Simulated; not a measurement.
# B₂H₂ (triplet): from Hartree-Fock to the top rungs at scale of all distances = 1.100, 6-31G

How much of the correlation energy of B₂H₂ (triplet) does each wave-function method recover here?

Method: 6-31G, core rule «outside noble gas», up to 2 orbitals frozen; program: unnamed code, Gaussian basis.

Plan: UHF; CCSD(T) on ROHF; CCSD(T) on UHF; BCCD(T) on ROHF; CISD; CCSDT(Q) on ROHF; CCSDT(Q) on UHF; CISDTQ; CASSCF and MRCISD+Q, 4 electrons in 4 orbitals; CASSCF and NEVPT2, 4 electrons in 4 orbitals; CASSCF and MRCISD+Q, 8 electrons in 10 orbitals; CASSCF and MRCISD+Q(relaxed), 8 electrons in 10 orbitals; CASSCF and NEVPT2, 8 electrons in 10 orbitals; Full CI.

11 further runs of the same task are left out: 2 for a mislabelled method, 5 that didn't finish, 4 set aside as unsound or not needed.

## Step 1: The geometry

The geometry derives from a PBE0/def2-TZVP stationary point (not a proven minimum). All distances are scaled together.

4 atoms, charge 0, spin multiplicity 3.

Atoms are counted from 1 here; the program's logs count them from 0.

Bond lengths: B1–B2 1.744 Å, B1–H3 1.317 Å, B1–H4 1.317 Å. Angles: B2–B1–H3 118.9°, B2–B1–H4 118.9°, H3–B1–H4 122.2°.

In the tables R marks a restricted open-shell determinant and U an unrestricted one; 'valence' is the active space of 8 electrons in 10 orbitals; 'pair' is the active space of 4 electrons in 4 orbitals; energies count from the table's Hartree-Fock row.

## Step 2: UHF

File in.yaml:

```yaml
crystal:
  periodic: [false, false, false]
  atoms:
    - {symbol: B, position_ang: [0.000000, 0.000000, 0.743191]}
    - {symbol: B, position_ang: [0.000000, 0.000000, -1.000399]}
    - {symbol: H, position_ang: [0.000000, 1.152655, 1.379389]}
    - {symbol: H, position_ang: [0.000000, -1.152655, 1.379389]}
basis:
  gaussian: {orbitals: 6-31G}
magnetization: {spin_polarized: true, initial_magnetization: 2}
hamiltonian: {xc: hf}
output: {orbitals: {seedname: orbitals}}
```

Run with:

```console
$ dft run in.yaml --threads 1 --pin off --events-out ev --progress --plain --max-ram 2393MiB
```

The log of the run:

```text
Functional definition: HF
  name "HF"
  cite "Fock, Z. Phys. 61, 126 (1930) doi:10.1007/BF01340294"
  parent pbe
  exchange = exact_x
  correlation = 0
316 factors; integrals over basis functions are off by at most 3.1e-4 eV
mean field evaluation 1: about -1368.3888 eV, gradient 9.4e0 eV
mean field evaluation 2: about -1368.3891 eV, gradient 9.4e0 eV
mean field evaluation 4: about -1369.8312 eV, gradient 2.2e0 eV
mean field evaluation 8: about -1370.1645 eV, gradient 1.5e-1 eV
mean field evaluation 16: about -1369.6993 eV, gradient 1.2e0 eV
mean field evaluation 32: about -1369.1499 eV, gradient 6.9e-3 eV
mean field -1370.16549042 eV, -50.3526530416 hartree, gradient 1.7e-5 eV, S^2 2.002693; 0 other end points of the search recorded, 0 dependent functions left out
reference -1370.16549042 eV, -50.3526530416 hartree; 7, 5 occupied and 15, 17 virtual orbitals, 316 factors
Total energy: -1370.16549042 eV, -50.3526530416 hartree
```

Wall time 0.09 s (1 thread of Arm Neoverse V2, shared host).

From the report: ⟨S²⟩ of the determinant 2.003 (pure triplet: 2.00).

## Step 3: CCSD(T) on ROHF

Edit in.yaml of step 2 so:

```diff
@@ -9,4 +9,4 @@
   gaussian: {orbitals: 6-31G}
-magnetization: {spin_polarized: true, initial_magnetization: 2}
-hamiltonian: {xc: hf}
-output: {orbitals: {seedname: orbitals}}
+magnetization: {spin_polarized: false, initial_magnetization: 2}
+correlation: {method: ccsd_t, electrons: outside_noble_gas}
+output: {forces: true}
```

Launched as before.

The log of the run:

```text
Functional definition: HF
  name "HF"
  cite "Fock, Z. Phys. 61, 126 (1930) doi:10.1007/BF01340294"
  parent pbe
  exchange = exact_x
  correlation = 0
316 factors; integrals over basis functions are off by at most 3.1e-4 eV
mean field evaluation 1: about -1368.4500 eV, gradient 1.0e1 eV
mean field evaluation 2: about -1368.4496 eV, gradient 1.0e1 eV
mean field evaluation 4: about -1369.8624 eV, gradient 2.4e0 eV
mean field evaluation 8: about -1370.1489 eV, gradient 3.8e-2 eV
mean field evaluation 16: about -1369.8628 eV, gradient 2.4e0 eV
mean field evaluation 32: about -1369.1341 eV, gradient 1.6e-1 eV
mean field evaluation 64: about -1361.9483 eV, gradient 1.7e-1 eV
mean field evaluation 96: about -1369.1384 eV, gradient 3.6e-2 eV
mean field -1370.14884567 eV, -50.3520413581 hartree, gradient 1.9e-6 eV, S^2 2.000000; 4 other end points of the search recorded, 0 dependent functions left out
determinant -1370.14884567 eV, -50.3520413581 hartree, with singles and doubles -1373.03113980 eV, -50.4579637137 hartree
determinant -1369.13428060 eV, -50.3147567795 hartree, with singles and doubles -1371.68213665 eV, -50.4083887622 hartree
determinant -1366.85214734 eV, -50.2308899290 hartree, with singles and doubles -1370.24804451 eV, -50.3556868481 hartree
2 core orbitals not correlated: weight in the atoms' cores, before any rotation towards them, 1.000 or more for the frozen orbitals, at most 0.000 for the correlated occupied ones
reference -1370.14884567 eV, -50.3520413581 hartree; 5, 3 occupied and 15, 17 virtual orbitals, 316 factors
second order -2.08620592 eV of doubles, -0.00939511 eV of singles
cycle   1  -2.88229026 eV  change    3.9e-6 eV  update   9.0e-4
cycle   2  -2.88217942 eV  change    1.1e-4 eV  update   5.4e-4
cycle   3  -2.88210248 eV  change    7.7e-5 eV  update   1.7e-4
cycle   4  -2.88206285 eV  change    4.0e-5 eV  update   7.4e-5
cycle   5  -2.88216482 eV  change   -1.0e-4 eV  update   3.0e-5
cycle   6  -2.88221246 eV  change   -4.8e-5 eV  update   1.2e-5
cycle   7  -2.88222591 eV  change   -1.3e-5 eV  update   5.2e-6
cycle   8  -2.88222509 eV  change    8.1e-7 eV  update   1.7e-6
cycle   9  -2.88222554 eV  change   -4.5e-7 eV  update   5.8e-7
cycle  10  -2.88222618 eV  change   -6.4e-7 eV  update   2.4e-7
perturbative correction -0.08269924 eV, -0.0030391410 hartree
the calculation of the forces begins
Total energy: -1373.11377109 eV, -50.4610003575 hartree
Atom 0 at     0.000000     0.000000     0.743191 Å, force    -0.000000     0.000000    -0.074345 eV/Å
Atom 1 at     0.000000     0.000000    -1.000399 Å, force     0.000000    -0.000000     1.979761 eV/Å
Atom 2 at     0.000000     1.152655     1.379389 Å, force    -0.000000    -1.692800    -0.952708 eV/Å
Atom 3 at     0.000000    -1.152655     1.379389 Å, force    -0.000000     1.692800    -0.952708 eV/Å
Dipole moment:    -0.000000     0.000000    -0.172805 e Å
```

It took 0.57 s on 1 thread of Arm Neoverse V2, shared host.

From the report: correlation -2.9649 eV; T1 0.039; largest double amplitude 0.09.

## Step 4: CCSD(T) on UHF

Edit in.yaml of step 3 so:

```diff
@@ -9,3 +9,3 @@
   gaussian: {orbitals: 6-31G}
-magnetization: {spin_polarized: false, initial_magnetization: 2}
+magnetization: {spin_polarized: true, initial_magnetization: 2}
 correlation: {method: ccsd_t, electrons: outside_noble_gas}
```

Same command.

The log of the run:

```text
Functional definition: HF
  name "HF"
  cite "Fock, Z. Phys. 61, 126 (1930) doi:10.1007/BF01340294"
  parent pbe
  exchange = exact_x
  correlation = 0
316 factors; integrals over basis functions are off by at most 3.1e-4 eV
mean field evaluation 1: about -1368.3888 eV, gradient 9.4e0 eV
mean field evaluation 2: about -1368.3891 eV, gradient 9.4e0 eV
mean field evaluation 4: about -1369.8312 eV, gradient 2.2e0 eV
mean field evaluation 8: about -1370.1645 eV, gradient 1.5e-1 eV
mean field evaluation 16: about -1369.8311 eV, gradient 2.2e0 eV
mean field evaluation 32: about -1369.1505 eV, gradient 1.1e-1 eV
mean field evaluation 64: about -1366.9079 eV, gradient 1.8e0 eV
mean field evaluation 96: about -1369.1499 eV, gradient 3.4e-4 eV
mean field -1370.16549042 eV, -50.3526530416 hartree, gradient 6.1e-6 eV, S^2 2.002693; 4 other end points of the search recorded, 0 dependent functions left out
determinant -1370.16549042 eV, -50.3526530416 hartree, with singles and doubles -1373.03269378 eV, -50.4580208213 hartree
determinant -1369.14994750 eV, -50.3153325276 hartree, with singles and doubles -1371.68262396 eV, -50.4084066706 hartree
determinant -1367.40122362 eV, -50.2510681101 hartree, with singles and doubles -1370.22795966 eV, -50.3549487437 hartree
2 core orbitals not correlated: weight in the atoms' cores, before any rotation towards them, 1.000 or more for the frozen orbitals, at most 0.000 for the correlated occupied ones
reference -1370.16549042 eV, -50.3526530416 hartree; 5, 3 occupied and 15, 17 virtual orbitals, 316 factors
second order -2.08940163 eV of doubles, -0.00000000 eV of singles
cycle   1  -2.86721198 eV  change   -8.6e-6 eV  update   8.6e-4
cycle   2  -2.86713277 eV  change    7.9e-5 eV  update   5.1e-4
cycle   3  -2.86706432 eV  change    6.8e-5 eV  update   1.5e-4
cycle   4  -2.86702399 eV  change    4.0e-5 eV  update   7.2e-5
cycle   5  -2.86712034 eV  change   -9.6e-5 eV  update   3.0e-5
cycle   6  -2.86716676 eV  change   -4.6e-5 eV  update   1.1e-5
cycle   7  -2.86718004 eV  change   -1.3e-5 eV  update   4.9e-6
cycle   8  -2.86717892 eV  change    1.1e-6 eV  update   1.6e-6
cycle   9  -2.86717909 eV  change   -1.7e-7 eV  update   5.3e-7
perturbative correction -0.08205096 eV, -0.0030153173 hartree
the calculation of the forces begins
Total energy: -1373.11472048 eV, -50.4610352469 hartree
Atom 0 at     0.000000     0.000000     0.743191 Å, force     0.000000    -0.000000    -0.072557 eV/Å
Atom 1 at     0.000000     0.000000    -1.000399 Å, force     0.000000     0.000000     1.978227 eV/Å
Atom 2 at     0.000000     1.152655     1.379389 Å, force    -0.000000    -1.692426    -0.952835 eV/Å
Atom 3 at     0.000000    -1.152655     1.379389 Å, force    -0.000000     1.692426    -0.952835 eV/Å
Dipole moment:    -0.000000    -0.000000    -0.173104 e Å
```

Wall time 0.57 s (1 thread of Arm Neoverse V2, shared host).

From the report: ⟨S²⟩ of the determinant 2.003 (pure triplet: 2.00); correlation -2.9492 eV; T1 0.036; largest double amplitude 0.09.

## Step 5: BCCD(T) on ROHF

Edit in.yaml of step 4 so:

```diff
@@ -9,4 +9,3 @@
   gaussian: {orbitals: 6-31G}
-magnetization: {spin_polarized: true, initial_magnetization: 2}
-correlation: {method: ccsd_t, electrons: outside_noble_gas}
-output: {forces: true}
+magnetization: {spin_polarized: false, initial_magnetization: 2}
+correlation: {method: bccd_t, electrons: outside_noble_gas}
```

Same command.

The log of the run:

```text
Functional definition: HF
  name "HF"
  cite "Fock, Z. Phys. 61, 126 (1930) doi:10.1007/BF01340294"
  parent pbe
  exchange = exact_x
  correlation = 0
316 factors; integrals over basis functions are off by at most 3.1e-4 eV
mean field evaluation 1: about -1368.4500 eV, gradient 1.0e1 eV
mean field evaluation 2: about -1368.4496 eV, gradient 1.0e1 eV
mean field evaluation 4: about -1369.8624 eV, gradient 2.4e0 eV
mean field evaluation 8: about -1370.1489 eV, gradient 3.8e-2 eV
mean field evaluation 16: about -1369.8628 eV, gradient 2.4e0 eV
mean field evaluation 32: about -1369.1341 eV, gradient 1.6e-1 eV
mean field evaluation 64: about -1361.9483 eV, gradient 1.7e-1 eV
mean field evaluation 96: about -1369.1384 eV, gradient 3.6e-2 eV
mean field -1370.14884567 eV, -50.3520413581 hartree, gradient 1.9e-6 eV, S^2 2.000000; 4 other end points of the search recorded, 0 dependent functions left out
determinant -1370.14884567 eV, -50.3520413581 hartree, with singles and doubles -1373.03113980 eV, -50.4579637137 hartree
determinant -1369.13428060 eV, -50.3147567795 hartree, with singles and doubles -1371.68213665 eV, -50.4083887622 hartree
determinant -1366.85214734 eV, -50.2308899290 hartree, with singles and doubles -1370.24804451 eV, -50.3556868481 hartree
2 core orbitals not correlated: weight in the atoms' cores, before any rotation towards them, 1.000 or more for the frozen orbitals, at most 0.000 for the correlated occupied ones
reference -1370.14884567 eV, -50.3520413581 hartree; 5, 3 occupied and 15, 17 virtual orbitals, 316 factors
second order -2.08620592 eV of doubles, -0.00939511 eV of singles
cycle   1  -2.88611569 eV  change   -3.8e-3 eV  update   1.1e-2
cycle   2  -2.87999331 eV  change    6.1e-3 eV  update   5.0e-3
cycle   3  -2.87739906 eV  change    2.6e-3 eV  update   3.1e-3
cycle   4  -2.87866786 eV  change   -1.3e-3 eV  update   1.4e-3
cycle   5  -2.87983930 eV  change   -1.2e-3 eV  update   5.7e-4
cycle   6  -2.88015948 eV  change   -3.2e-4 eV  update   1.8e-4
cycle   7  -2.88022869 eV  change   -6.9e-5 eV  update   6.8e-5
cycle   8  -2.88022918 eV  change   -4.9e-7 eV  update   2.2e-5
cycle   9  -2.88022493 eV  change    4.3e-6 eV  update   8.5e-6
perturbative correction -0.08933820 eV, -0.0032831182 hartree
Total energy: -1373.11840879 eV, -50.4611707900 hartree
```

Wall time 0.48 s (1 thread of Arm Neoverse V2, shared host).

From the report: correlation -2.9696 eV; largest double amplitude 0.08.

## Step 6: CISD

Edit in.yaml of step 5 so:

```diff
@@ -10,2 +10,2 @@
 magnetization: {spin_polarized: false, initial_magnetization: 2}
-correlation: {method: bccd_t, electrons: outside_noble_gas}
+correlation: {active_space: {ras: {orbitals: [3, 2, 15], electrons: 8, max_holes: 2, max_particles: 2}, fixed_orbitals: true}}
```

The command is unchanged.

The log of the run:

```text
Functional definition: HF
  name "HF"
  cite "Fock, Z. Phys. 61, 126 (1930) doi:10.1007/BF01340294"
  parent pbe
  exchange = exact_x
  correlation = 0
316 factors; integrals over basis functions are off by at most 3.1e-4 eV
mean field evaluation 1: about -1368.4500 eV, gradient 1.0e1 eV
mean field evaluation 2: about -1368.4496 eV, gradient 1.0e1 eV
mean field evaluation 4: about -1369.8624 eV, gradient 2.4e0 eV
mean field evaluation 8: about -1370.1489 eV, gradient 3.8e-2 eV
mean field evaluation 16: about -1370.1486 eV, gradient 1.9e-1 eV
mean field -1370.14884567 eV, -50.3520413581 hartree, gradient 1.9e-6 eV, S^2 2.000000; 2 other end points of the search recorded, 0 dependent functions left out
reference -1370.14884567 eV, -50.3520413581 hartree; 7, 5 occupied and 15, 17 virtual orbitals, 316 factors
state -1372.89250391 eV, -50.4528689386 hartree
Total energy: -1372.89250391 eV, -50.4528689386 hartree
```

It took 0.51 s on 1 thread of Arm Neoverse V2, shared host.

From the report: 5,142 determinants.

## Step 7: CCSDT(Q) on ROHF

Edit in.yaml of step 6 so:

```diff
@@ -10,2 +10,2 @@
 magnetization: {spin_polarized: false, initial_magnetization: 2}
-correlation: {active_space: {ras: {orbitals: [3, 2, 15], electrons: 8, max_holes: 2, max_particles: 2}, fixed_orbitals: true}}
+correlation: {method: ccsdt_q, electrons: outside_noble_gas}
```

Launched as before.

The log of the run:

```text
Functional definition: HF
  name "HF"
  cite "Fock, Z. Phys. 61, 126 (1930) doi:10.1007/BF01340294"
  parent pbe
  exchange = exact_x
  correlation = 0
509 factors; integrals over basis functions are off by at most 1.6e-7 eV
mean field evaluation 1: about -1368.4500 eV, gradient 1.0e1 eV
mean field evaluation 2: about -1368.4497 eV, gradient 1.0e1 eV
mean field evaluation 4: about -1369.8625 eV, gradient 2.4e0 eV
mean field evaluation 8: about -1370.1490 eV, gradient 3.8e-2 eV
mean field evaluation 16: about -1369.8628 eV, gradient 2.4e0 eV
mean field evaluation 32: about -1369.1341 eV, gradient 1.6e-1 eV
mean field evaluation 64: about -1361.9483 eV, gradient 1.7e-1 eV
mean field evaluation 96: about -1369.1384 eV, gradient 3.6e-2 eV
mean field -1370.14888390 eV, -50.3520427629 hartree, gradient 1.8e-6 eV, S^2 2.000000; 4 other end points of the search recorded, 0 dependent functions left out
determinant -1370.14888390 eV, -50.3520427629 hartree, with singles and doubles -1373.03118690 eV, -50.4579654445 hartree
determinant -1369.13428968 eV, -50.3147571132 hartree, with singles and doubles -1371.68215322 eV, -50.4083893711 hartree
determinant -1366.85218753 eV, -50.2308914060 hartree, with singles and doubles -1370.24808437 eV, -50.3556883131 hartree
2 core orbitals not correlated: weight in the atoms' cores, before any rotation towards them, 1.000 or more for the frozen orbitals, at most 0.000 for the correlated occupied ones
reference -1370.14888390 eV, -50.3520427629 hartree; 5, 3 occupied and 15, 17 virtual orbitals, 509 factors
second order -2.08624016 eV of doubles, -0.00939565 eV of singles
cycle   1  -2.54945625 eV  change   -4.5e-1 eV  update   7.2e-2
cycle   2  -2.87083516 eV  change   -3.2e-1 eV  update   4.0e-2
cycle   3  -2.95561906 eV  change   -8.5e-2 eV  update   2.4e-2
cycle   4  -2.99602573 eV  change   -4.0e-2 eV  update   1.5e-2
cycle   5  -2.99860461 eV  change   -2.6e-3 eV  update   5.8e-3
cycle   6  -2.99779124 eV  change    8.1e-4 eV  update   2.4e-3
cycle   7  -2.99814904 eV  change   -3.6e-4 eV  update   8.1e-4
cycle   8  -2.99830814 eV  change   -1.6e-4 eV  update   3.6e-4
cycle   9  -2.99831740 eV  change   -9.3e-6 eV  update   1.8e-4
cycle  10  -2.99832939 eV  change   -1.2e-5 eV  update   8.4e-5
cycle  11  -2.99834966 eV  change   -2.0e-5 eV  update   4.1e-5
cycle  12  -2.99837115 eV  change   -2.1e-5 eV  update   2.1e-5
cycle  13  -2.99838575 eV  change   -1.5e-5 eV  update   1.1e-5
cycle  14  -2.99838557 eV  change    1.8e-7 eV  update   5.5e-6
cycle  15  -2.99838245 eV  change    3.1e-6 eV  update   3.0e-6
cycle  16  -2.99838031 eV  change    2.1e-6 eV  update   1.6e-6
cycle  17  -2.99837962 eV  change    6.8e-7 eV  update   8.0e-7
perturbative correction -0.00289001 eV, -0.0001062061 hartree
Total energy: -1373.15015353 eV, -50.4623373877 hartree
```

Wall time 2.4 s (1 thread of Arm Neoverse V2, shared host).

From the report: correlation -3.0013 eV; T1 0.043; largest double amplitude 0.10.

## Step 8: CCSDT(Q) on UHF

Edit in.yaml of step 7 so:

```diff
@@ -9,3 +9,3 @@
   gaussian: {orbitals: 6-31G}
-magnetization: {spin_polarized: false, initial_magnetization: 2}
+magnetization: {spin_polarized: true, initial_magnetization: 2}
 correlation: {method: ccsdt_q, electrons: outside_noble_gas}
```

Launched as before.

The log of the run:

```text
Functional definition: HF
  name "HF"
  cite "Fock, Z. Phys. 61, 126 (1930) doi:10.1007/BF01340294"
  parent pbe
  exchange = exact_x
  correlation = 0
509 factors; integrals over basis functions are off by at most 1.6e-7 eV
mean field evaluation 1: about -1368.3888 eV, gradient 9.4e0 eV
mean field evaluation 2: about -1368.3891 eV, gradient 9.4e0 eV
mean field evaluation 4: about -1369.8313 eV, gradient 2.2e0 eV
mean field evaluation 8: about -1370.1645 eV, gradient 1.5e-1 eV
mean field evaluation 16: about -1369.8311 eV, gradient 2.2e0 eV
mean field evaluation 32: about -1369.1505 eV, gradient 1.1e-1 eV
mean field evaluation 64: about -1366.9079 eV, gradient 1.8e0 eV
mean field evaluation 96: about -1369.1500 eV, gradient 3.4e-4 eV
mean field -1370.16552992 eV, -50.3526544929 hartree, gradient 6.1e-6 eV, S^2 2.002693; 4 other end points of the search recorded, 0 dependent functions left out
determinant -1370.16552992 eV, -50.3526544929 hartree, with singles and doubles -1373.03274095 eV, -50.4580225547 hartree
determinant -1369.14995718 eV, -50.3153328832 hartree, with singles and doubles -1371.68264029 eV, -50.4084072709 hartree
determinant -1367.40125922 eV, -50.2510694186 hartree, with singles and doubles -1370.22799893 eV, -50.3549501868 hartree
2 core orbitals not correlated: weight in the atoms' cores, before any rotation towards them, 1.000 or more for the frozen orbitals, at most 0.000 for the correlated occupied ones
reference -1370.16552992 eV, -50.3526544929 hartree; 5, 3 occupied and 15, 17 virtual orbitals, 509 factors
second order -2.08943573 eV of doubles, -0.00000000 eV of singles
cycle   1  -2.54249363 eV  change   -4.5e-1 eV  update   7.1e-2
cycle   2  -2.85996721 eV  change   -3.2e-1 eV  update   3.9e-2
cycle   3  -2.94041831 eV  change   -8.0e-2 eV  update   2.4e-2
cycle   4  -2.97882659 eV  change   -3.8e-2 eV  update   1.5e-2
cycle   5  -2.98206204 eV  change   -3.2e-3 eV  update   5.8e-3
cycle   6  -2.98162128 eV  change    4.4e-4 eV  update   2.3e-3
cycle   7  -2.98187632 eV  change   -2.6e-4 eV  update   7.8e-4
cycle   8  -2.98199171 eV  change   -1.2e-4 eV  update   3.5e-4
cycle   9  -2.98197675 eV  change    1.5e-5 eV  update   1.8e-4
cycle  10  -2.98197908 eV  change   -2.3e-6 eV  update   8.4e-5
cycle  11  -2.98200172 eV  change   -2.3e-5 eV  update   4.1e-5
cycle  12  -2.98202432 eV  change   -2.3e-5 eV  update   2.2e-5
cycle  13  -2.98204119 eV  change   -1.7e-5 eV  update   1.2e-5
cycle  14  -2.98204116 eV  change    2.8e-8 eV  update   5.8e-6
cycle  15  -2.98203774 eV  change    3.4e-6 eV  update   3.1e-6
cycle  16  -2.98203538 eV  change    2.4e-6 eV  update   1.6e-6
cycle  17  -2.98203456 eV  change    8.3e-7 eV  update   8.0e-7
perturbative correction -0.00313782 eV, -0.0001153128 hartree
Total energy: -1373.15070229 eV, -50.4623575542 hartree
```

It took 2.2 s on 1 thread of Arm Neoverse V2, shared host.

From the report: ⟨S²⟩ of the determinant 2.003 (pure triplet: 2.00); correlation -2.9852 eV; T1 0.040; largest double amplitude 0.10.

## Step 9: CISDTQ

Edit in.yaml of step 8 so:

```diff
@@ -9,3 +9,3 @@
   gaussian: {orbitals: 6-31G}
-magnetization: {spin_polarized: true, initial_magnetization: 2}
-correlation: {method: ccsdt_q, electrons: outside_noble_gas}
+magnetization: {spin_polarized: false, initial_magnetization: 2}
+correlation: {active_space: {ras: {orbitals: [3, 2, 15], electrons: 8, max_holes: 4, max_particles: 4}, fixed_orbitals: true}}
```

Launched as before.

The log of the run:

```text
Functional definition: HF
  name "HF"
  cite "Fock, Z. Phys. 61, 126 (1930) doi:10.1007/BF01340294"
  parent pbe
  exchange = exact_x
  correlation = 0
316 factors; integrals over basis functions are off by at most 3.1e-4 eV
mean field evaluation 1: about -1368.4500 eV, gradient 1.0e1 eV
mean field evaluation 2: about -1368.4496 eV, gradient 1.0e1 eV
mean field evaluation 4: about -1369.8624 eV, gradient 2.4e0 eV
mean field evaluation 8: about -1370.1489 eV, gradient 3.8e-2 eV
mean field evaluation 16: about -1370.1486 eV, gradient 1.9e-1 eV
mean field -1370.14884567 eV, -50.3520413581 hartree, gradient 1.9e-6 eV, S^2 2.000000; 2 other end points of the search recorded, 0 dependent functions left out
reference -1370.14884567 eV, -50.3520413581 hartree; 7, 5 occupied and 15, 17 virtual orbitals, 316 factors
state -1373.14326880 eV, -50.4620843784 hartree
Total energy: -1373.14326880 eV, -50.4620843784 hartree
```

Run time: 4.2 s. Hardware: 1 thread of Arm Neoverse V2, shared host.

From the report: 486,402 determinants.

(Continued in part 2 of 2.)
